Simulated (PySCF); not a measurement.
# C2H6N− (SMILES C[N-]C), step by step, part 4 of 4

PySCF 2.14.0. Earlier steps stand in the parts before.

## 7. The energy at TPSSh-D3(BJ)/6-311G(2df,2pd) (sfX2C, density fitting with aug-cc-pvtz-jkfit) (run 6)

Input file run.py:

```python
from pyscf import gto, dft

system = gto.Mole()
system.atom = '''
C     -0.215500     0.815400    -0.773200
N      0.473300    -0.400500    -0.660100
C      0.310000    -0.895300     0.641500
H     -1.330600     0.752000    -0.567800
H     -0.118500     1.248200    -1.781900
H      0.125500     1.624700    -0.053300
H     -0.767300    -1.081600     0.948500
H      0.834500    -1.854000     0.783400
H      0.688700    -0.208900     1.463000
'''
system.charge = -1
system.max_memory = 1860
system.verbose = 4
system.basis = '6-311g(2df,2pd)'
system.build()

myscf = dft.RKS(system)
myscf.xc = 'tpssh'
myscf = myscf.x2c()
myscf = myscf.density_fit(auxbasis='aug-cc-pvtz-jkfit')
myscf.disp = 'd3bj'
myscf.kernel()

e_final = myscf.e_tot
print('Final energy', e_final)
dip = myscf.dip_moment()
pop, q = myscf.mulliken_pop()
```

Launch:

```
$ OMP_NUM_THREADS=1 python run.py
```

Log:

```text
PySCF version 2.14.0

[INPUT] num. atoms = 9
[INPUT] num. electrons = 26
[INPUT] charge = -1
[INPUT] spin (= nelec alpha-beta = 2S) = 0
[INPUT] symmetry False subgroup None
[INPUT] Mole.unit = angstrom
[INPUT] Symbol           X                Y                Z      unit          X                Y                Z       unit  Magmom
[INPUT]  1 C     -0.215500000000   0.815400000000  -0.773200000000 AA   -0.407235979844   1.540882681970  -1.461136239514 Bohr   0.0
[INPUT]  2 N      0.473300000000  -0.400500000000  -0.660100000000 AA    0.894407374757  -0.756835312888  -1.247408214825 Bohr   0.0
[INPUT]  3 C      0.310000000000  -0.895300000000   0.641500000000 AA    0.585815098615  -1.691871799323   1.212259308908 Bohr   0.0
[INPUT]  4 H     -1.330600000000   0.752000000000  -0.567800000000 AA   -2.514469581346   1.421074045673  -1.072986493528 Bohr   0.0
[INPUT]  5 H     -0.118500000000   1.248200000000  -1.781900000000 AA   -0.223932545761   2.358756148682  -3.367302981362 Bohr   0.0
[INPUT]  6 H      0.125500000000   1.624700000000  -0.053300000000 AA    0.237160628633   3.070238034581  -0.100722402439 Bohr   0.0
[INPUT]  7 H     -0.767300000000  -1.081600000000   0.948500000000 AA   -1.449986855379  -2.043927776330   1.792405229150 Bohr   0.0
[INPUT]  8 H      0.834500000000  -1.854000000000   0.783400000000 AA    1.576976450950  -3.503552234944   1.480411445984 Bohr   0.0
[INPUT]  9 H      0.688700000000  -0.208900000000   1.463000000000 AA    1.301454381988  -0.394763787422   2.764669320239 Bohr   0.0

nuclear repulsion = 77.5450314364191
number of shells = 66
number of NR pGTOs = 225
number of NR cGTOs = 174
basis = 6-311g(2df,2pd)
ecp = {}

******** <class 'pyscf.df.df_jk.DFsfX2C1eRKS'> ********
method = DFsfX2C1eRKS
initial guess = minao
damping factor = 0
level_shift factor = 0
DIIS = <class 'pyscf.scf.diis.CDIIS'>
diis_start_cycle = 1
diis_space = 8
diis_damp = 0
SCF conv_tol = 1e-09
SCF conv_tol_grad = None
SCF max_cycles = 50
direct_scf = False
XC library pyscf.dft.libxc version 7.0.0
    S. Lehtola, C. Steigemann, M. J.T. Oliveira, and M. A.L. Marques.,  SoftwareX 7, 1–5 (2018)
XC functionals = tpssh
radial grids:
    Treutler-Ahlrichs [JCP 102, 346 (1995); DOI:10.1063/1.469408] (M4) radial grids

becke partition: Becke, JCP 88, 2547 (1988); DOI:10.1063/1.454033
pruning grids: <function nwchem_prune>
grids dens level: 3
symmetrized grids: False
atomic radii adjust function: <function treutler_atomic_radii_adjust>
small_rho_cutoff = 0

******** <class 'pyscf.x2c.sfx2c1e.SpinFreeX2CHelper'> ********
approx = 1e
xuncontract = 1
Set gradient conv threshold to 3.16228e-05
Initial guess from minao.
tot grids = 100992
******** <class 'pyscf.df.df.DF'> ********
auxbasis = aug-cc-pvtz-jkfit
Calc dispersion correction with DFTD3.
Parameters: xc=tpssh, version=d3bj, atm=False
init E= -134.611630904674
  HOMO = -0.225214179145823  LUMO = 0.0137677571366638  gap/eV = 6.50303
cycle= 1 E= -134.463844466342  delta_E= 0.148  |g|= 0.735  |ddm|= 1.91
  HOMO = 0.262172528167542  LUMO = 0.275013530004605  gap/eV = 0.34942
cycle= 2 E= -132.923567378593  delta_E= 1.54  |g|= 2.31  |ddm|= 20.6
  HOMO = 0.0936415934030705  LUMO = 0.228606605607764  gap/eV = 3.67259
cycle= 3 E= -134.609231954977  delta_E= -1.69  |g|= 0.222  |ddm|= 19.8
  HOMO = 0.0934457449500457  LUMO = 0.217532924675836  gap/eV = 3.37658
cycle= 4 E= -134.615318786496  delta_E= -0.00609  |g|= 0.161  |ddm|= 0.333
  HOMO = 0.0957121938403418  LUMO = 0.224071406448156  gap/eV = 3.49283
cycle= 5 E= -134.621115118917  delta_E= -0.0058  |g|= 0.0156  |ddm|= 0.119
  HOMO = 0.0940796316425363  LUMO = 0.224139152079634  gap/eV = 3.53910
cycle= 6 E= -134.621185092025  delta_E= -7e-05  |g|= 0.00282  |ddm|= 0.0395
  HOMO = 0.0935414465431066  LUMO = 0.223867267645002  gap/eV = 3.54635
cycle= 7 E= -134.621187060413  delta_E= -1.97e-06  |g|= 0.00073  |ddm|= 0.00555
  HOMO = 0.0935408228507484  LUMO = 0.223859551344725  gap/eV = 3.54615
cycle= 8 E= -134.621187189442  delta_E= -1.29e-07  |g|= 0.000135  |ddm|= 0.0013
  HOMO = 0.0935482712922635  LUMO = 0.223864828255136  gap/eV = 3.54609
cycle= 9 E= -134.621187194209  delta_E= -4.77e-09  |g|= 1.25e-05  |ddm|= 0.000203
  HOMO = 0.093550267039447  LUMO = 0.223866126139538  gap/eV = 3.54608
cycle= 10 E= -134.621187194245  delta_E= -3.59e-11  |g|= 2.26e-06  |ddm|= 2.52e-05
  HOMO = 0.0935505850871436  LUMO = 0.223866095818726  gap/eV = 3.54607
Extra cycle  E= -134.621187194244  delta_E= 9.09e-13  |g|= 2.92e-06  |ddm|= 6.28e-06
converged SCF energy = -134.621187194244
Final energy -134.62118719424393
Dipole moment(X, Y, Z, Debye): -1.00707,  0.85264,  1.40500
 ** Mulliken pop  **
pop of  0 C 1s            1.11019
pop of  0 C 2s            0.87870
pop of  0 C 3s            0.75404
pop of  0 C 4s            0.30369
pop of  0 C 2px           0.20324
pop of  0 C 2py           0.20985
pop of  0 C 2pz           0.20769
pop of  0 C 3px           0.44615
pop of  0 C 3py           0.45214
pop of  0 C 3pz           0.44497
pop of  0 C 4px           0.21165
pop of  0 C 4py           0.19297
pop of  0 C 4pz           0.16755
pop of  0 C 3dxy          0.00323
pop of  0 C 3dyz          0.00514
pop of  0 C 3dz^2         0.00304
pop of  0 C 3dxz          0.00081
pop of  0 C 3dx2-y2       0.00632
pop of  0 C 4dxy          0.00770
pop of  0 C 4dyz         -0.00067
pop of  0 C 4dz^2         0.00607
pop of  0 C 4dxz          0.00105
pop of  0 C 4dx2-y2      -0.00802
pop of  0 C 4f-3          0.00207
pop of  0 C 4f-2          0.00052
pop of  0 C 4f-1          0.00074
pop of  0 C 4f+0          0.00078
pop of  0 C 4f+1          0.00030
pop of  0 C 4f+2          0.00030
pop of  0 C 4f+3          0.00093
pop of  1 N 1s            1.10296
pop of  1 N 2s            0.88905
pop of  1 N 3s            0.86314
pop of  1 N 4s            0.73596
pop of  1 N 2px           0.28984
pop of  1 N 2py           0.24074
pop of  1 N 2pz           0.24288
pop of  1 N 3px           0.61675
pop of  1 N 3py           0.53756
pop of  1 N 3pz           0.53923
pop of  1 N 4px           0.62467
pop of  1 N 4py           0.40778
pop of  1 N 4pz           0.47271
pop of  1 N 3dxy          0.00128
pop of  1 N 3dyz          0.00091
pop of  1 N 3dz^2         0.00218
pop of  1 N 3dxz          0.00066
pop of  1 N 3dx2-y2       0.00070
pop of  1 N 4dxy          0.01092
pop of  1 N 4dyz          0.00887
pop of  1 N 4dz^2         0.01394
pop of  1 N 4dxz          0.00821
pop of  1 N 4dx2-y2       0.00829
pop of  1 N 4f-3          0.00061
pop of  1 N 4f-2          0.00041
pop of  1 N 4f-1          0.00084
pop of  1 N 4f+0          0.00083
pop of  1 N 4f+1          0.00049
pop of  1 N 4f+2          0.00030
pop of  1 N 4f+3          0.00078
pop of  2 C 1s            1.11019
pop of  2 C 2s            0.87870
pop of  2 C 3s            0.75405
pop of  2 C 4s            0.30361
pop of  2 C 2px           0.20315
pop of  2 C 2py           0.20958
pop of  2 C 2pz           0.20806
pop of  2 C 3px           0.44541
pop of  2 C 3py           0.45005
pop of  2 C 3pz           0.44784
pop of  2 C 4px           0.20500
pop of  2 C 4py           0.17466
pop of  2 C 4pz           0.19243
pop of  2 C 3dxy          0.00231
pop of  2 C 3dyz          0.00449
pop of  2 C 3dz^2         0.00503
pop of  2 C 3dxz          0.00429
pop of  2 C 3dx2-y2       0.00242
pop of  2 C 4dxy          0.00206
pop of  2 C 4dyz         -0.00214
pop of  2 C 4dz^2         0.00984
pop of  2 C 4dxz         -0.00308
pop of  2 C 4dx2-y2      -0.00057
pop of  2 C 4f-3          0.00007
pop of  2 C 4f-2          0.00055
pop of  2 C 4f-1          0.00131
pop of  2 C 4f+0          0.00181
pop of  2 C 4f+1          0.00117
pop of  2 C 4f+2          0.00038
pop of  2 C 4f+3          0.00035
pop of  3 H 1s            0.26756
pop of  3 H 2s            0.62249
pop of  3 H 3s            0.29431
pop of  3 H 2px           0.00404
pop of  3 H 2py           0.00068
pop of  3 H 2pz           0.00078
pop of  3 H 3px          -0.00082
pop of  3 H 3py           0.01165
pop of  3 H 3pz           0.01294
pop of  3 H 3dxy          0.00068
pop of  3 H 3dyz          0.00013
pop of  3 H 3dz^2         0.00015
pop of  3 H 3dxz          0.00046
pop of  3 H 3dx2-y2       0.00062
pop of  4 H 1s            0.27801
pop of  4 H 2s            0.61031
pop of  4 H 3s            0.20895
pop of  4 H 2px           0.00081
pop of  4 H 2py           0.00135
pop of  4 H 2pz           0.00392
pop of  4 H 3px           0.01331
pop of  4 H 3py           0.00991
pop of  4 H 3pz           0.01512
pop of  4 H 3dxy          0.00009
pop of  4 H 3dyz          0.00062
pop of  4 H 3dz^2         0.00078
pop of  4 H 3dxz          0.00046
pop of  4 H 3dx2-y2       0.00018
pop of  5 H 1s            0.26758
pop of  5 H 2s            0.62250
pop of  5 H 3s            0.29424
pop of  5 H 2px           0.00097
pop of  5 H 2py           0.00250
pop of  5 H 2pz           0.00203
pop of  5 H 3px           0.01336
pop of  5 H 3py           0.00340
pop of  5 H 3pz           0.00702
pop of  5 H 3dxy          0.00042
pop of  5 H 3dyz          0.00039
pop of  5 H 3dz^2         0.00054
pop of  5 H 3dxz          0.00030
pop of  5 H 3dx2-y2       0.00040
pop of  6 H 1s            0.26758
pop of  6 H 2s            0.62253
pop of  6 H 3s            0.29427
pop of  6 H 2px           0.00376
pop of  6 H 2py           0.00077
pop of  6 H 2pz           0.00097
pop of  6 H 3px           0.00093
pop of  6 H 3py           0.01300
pop of  6 H 3pz           0.00986
pop of  6 H 3dxy          0.00055
pop of  6 H 3dyz          0.00007
pop of  6 H 3dz^2         0.00041
pop of  6 H 3dxz          0.00057
pop of  6 H 3dx2-y2       0.00045
pop of  7 H 1s            0.27799
pop of  7 H 2s            0.61031
pop of  7 H 3s            0.20899
pop of  7 H 2px           0.00163
pop of  7 H 2py           0.00361
pop of  7 H 2pz           0.00084
pop of  7 H 3px           0.01508
pop of  7 H 3py           0.01479
pop of  7 H 3pz           0.00845
pop of  7 H 3dxy          0.00059
pop of  7 H 3dyz          0.00040
pop of  7 H 3dz^2         0.00032
pop of  7 H 3dxz          0.00018
pop of  7 H 3dx2-y2       0.00064
pop of  8 H 1s            0.26759
pop of  8 H 2s            0.62253
pop of  8 H 3s            0.29423
pop of  8 H 2px           0.00105
pop of  8 H 2py           0.00188
pop of  8 H 2pz           0.00256
pop of  8 H 3px           0.01363
pop of  8 H 3py           0.00761
pop of  8 H 3pz           0.00253
pop of  8 H 3dxy          0.00034
pop of  8 H 3dyz          0.00051
pop of  8 H 3dz^2         0.00049
pop of  8 H 3dxz          0.00033
pop of  8 H 3dx2-y2       0.00038
 ** Mulliken atomic charges  **
charge of    0C =      0.38684
charge of    1N =     -0.62348
charge of    2C =      0.38698
charge of    3H =     -0.21568
charge of    4H =     -0.14382
charge of    5H =     -0.21563
charge of    6H =     -0.21570
charge of    7H =     -0.14383
charge of    8H =     -0.21568
```

Run time: 47 s. Hardware: 1 thread of Intel Xeon at 2.50GHz (Skylake/Cascade Lake), shared host; peak memory 0.74 GiB.

## 8. Summary of results

This closing draws on all 4 parts.

```
                                                                                  quantity                   value
                                            run 1, HF-D3(0)/SBKJC: total energy at the end            -23.86077 Eh
                                                        run 1, HF-D3(0)/SBKJC: HOMO energy                -0.50 eV
                                                        run 1, HF-D3(0)/SBKJC: LUMO energy                11.84 eV
              run 1, HF-D3(0)/SBKJC: HOMO–LUMO gap (to an unbound level, set by the basis)                12.34 eV
                                                  run 1, HF-D3(0)/SBKJC: dispersion energy            -8.16 kJ/mol
                                         run 2, HF-D3(0)/SBKJC: lowest harmonic wavenumber  1968i cm⁻¹ (imaginary)
                                        run 2, HF-D3(0)/SBKJC: highest harmonic wavenumber               3234 cm⁻¹
                                         run 3, HF-D3(0)/SBKJC: energy at the saddle point            -23.86077 Eh
                                                       run 4, HF-D3(0)/SBKJC: total energy            -23.95938 Eh
                                                        run 4, HF-D3(0)/SBKJC: HOMO energy                -0.54 eV
                                                        run 4, HF-D3(0)/SBKJC: LUMO energy                12.74 eV
              run 4, HF-D3(0)/SBKJC: HOMO–LUMO gap (to an unbound level, set by the basis)                13.28 eV
                                                  run 4, HF-D3(0)/SBKJC: dispersion energy            -7.79 kJ/mol
                                         run 5, TPSSh-D3(BJ)/6-311G(2df,2pd): total energy           -134.52952 Eh
                                          run 5, TPSSh-D3(BJ)/6-311G(2df,2pd): HOMO energy                 2.74 eV
                                          run 5, TPSSh-D3(BJ)/6-311G(2df,2pd): LUMO energy                 6.01 eV
run 5, TPSSh-D3(BJ)/6-311G(2df,2pd): HOMO–LUMO gap (to an unbound level, set by the basis)                 3.27 eV
                                    run 5, TPSSh-D3(BJ)/6-311G(2df,2pd): dispersion energy           -12.60 kJ/mol
                                         run 6, TPSSh-D3(BJ)/6-311G(2df,2pd): total energy           -134.62119 Eh
                                          run 6, TPSSh-D3(BJ)/6-311G(2df,2pd): HOMO energy                 2.55 eV
                                          run 6, TPSSh-D3(BJ)/6-311G(2df,2pd): LUMO energy                 6.09 eV
run 6, TPSSh-D3(BJ)/6-311G(2df,2pd): HOMO–LUMO gap (to an unbound level, set by the basis)                 3.55 eV
                                    run 6, TPSSh-D3(BJ)/6-311G(2df,2pd): dispersion energy           -13.12 kJ/mol
```

**Reading.** Mulliken charges (run 1, HF-D3(0)/SBKJC) run from -0.65 on C1 to +0.27 on H5. 1 mode is imaginary (lowest 1968i cm⁻¹): a first-order saddle point. Mulliken charges (run 2, HF-D3(0)/SBKJC) run from -0.65 on C1 to +0.27 on H5. The HOMO (run 5, TPSSh-D3(BJ)/6-311G(2df,2pd)) lies at positive energy, 2.74 eV; only total energies tell whether the electron is bound. The HOMO (run 6, TPSSh-D3(BJ)/6-311G(2df,2pd)) lies at positive energy, 2.55 eV; only total energies tell whether the electron is bound.
